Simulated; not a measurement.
With the unnamed program at the r²SCAN+D4 level (PAW), C in the graphite structure (P6_3/mmc) relaxes to a = 2.453 Å, c = 6.769 Å. C on 2b has 3 nearest neighbours from 1.42 Å (trigonal planar); C on 2c has 3 nearest neighbours from 1.42 Å (trigonal planar).

Electronic character: no gap, with almost no states at the Fermi level (zero-gap or semimetallic).

Measured, for comparison: c (Å) 6.670 [0 K or low temperature; as given in Kristian Berland, Øyvind Borck, Per Hyldgaard, Computer Physics Communications (2010), arXiv:1007.3305] against 6.769. The calculation is for a static lattice.

The cell was relaxed with r²SCAN+D4 under the symmetry of its start.

Potentials: the later of the program's two PAW sets.
